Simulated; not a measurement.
In plane-wave PAW PBEsol, In2O3 in the corundum structure (R-3c) relaxes to a = 5.513 Å, c = 14.534 Å. Its formation energy from the elements is -1.58 eV/atom, with no fitted shifts.

It is gapped at this level: 1.11 eV (indirect). The screened hybrid HSE06 puts the gap at 2.73 eV. Gap from PBEsol with spin–orbit coupling: 1.11 eV. The electron mass is 0.15 mₑ (isotropic).

An equation-of-state fit gives a bulk modulus of 161 GPa. The relaxed-ion elastic constants in GPa are C11 = 282, C12 = 151, C13 = 113, C14 = 7.3, C33 = 209, C44 = 60.6. The elastic constants imply a Debye temperature near 422 K. Perturbation theory gives ε∞ = 5.24 (xx = yy), 4.98 (zz). Born charges are In +3.35, O -2.24 e.

Measured, for comparison: gap (eV) 3.02 [optical gap; temperature not stated; as given in Jiangang He, Cesare Franchini, Journal of Physics Condensed Matter (2017), arXiv:1706.08159] against 1.11 (1.11 with spin–orbit coupling); HSE06 2.73. The calculation is for a static lattice.

The workflow started from a Materials Project entry (that database holds measured and hypothetical structures alike); the Crystallography Open Database files this formula in space group No. 167, but the cells were not matched. It is not the phase usual at ambient conditions (space group No. 206). The cell was relaxed with PBEsol under the symmetry of its start; whether a distortion lowers the energy is not shown. The references are the lowest solids computed at this level, not always the standard phases (solids in place of the gases). Scalar-relativistic: spin–orbit coupling is off unless named, which matters more the heavier the elements.

Potentials: the earlier of the program's two PAW sets. The files were generated under PBE; for other functionals the program regenerates the frozen cores, and for LDA and PBEsol the local potential too.
